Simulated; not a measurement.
Lattice thermal conductivity of AlP (zinc blende, F-43m)

Method: the phonon Boltzmann equation with three-phonon and isotope scattering; PBE functional, plane-wave PAW; third-order constants from a 54-atom supercell out to 5.0 Å, harmonic mesh 6×6×6, k mesh 6×6×6, scattering mesh 17×17×17. Dynamical quadrupoles are not included in the interpolation of the phonons between the solved wave vectors.

| T (K) | κ (W/m/K) | κ, relaxation time | coherences (mean) |
|---|---|---|---|
| 150 | 250 | 240 | 0.011 |
| 200 | 150 | 150 | 0.019 |
| 250 | 110 | 110 | 0.026 |
| 300 | 91 | 87 | 0.033 |
| 400 | 65 | 62 | 0.044 |
| 500 | 51 | 49 | 0.054 |
| 600 | 42 | 40 | 0.063 |
| 800 | 31 | 30 | 0.077 |
| 1000 | 25 | 24 | 0.090 |

* **mean free path below which half of κ is carried at 300 K**: 150 nm
* **highest phonon frequency**: 14.4 THz
* **exponent n of κ ∝ T⁻ⁿ above 300 K**: 1.07

Computed at 300 K against measurement: lattice thermal conductivity 90.6 computed, 90 measured W/(m K) (+1 %; Cormac Toher, Corey Oses, Jose J. Plata et al., Physical Review Materials (2017), arXiv:1611.05714).  

Four-phonon, boundary and defect scattering are left out; adding them would lower the computed value.

No phase change or melting is allowed for: the numbers belong to this structure as given.
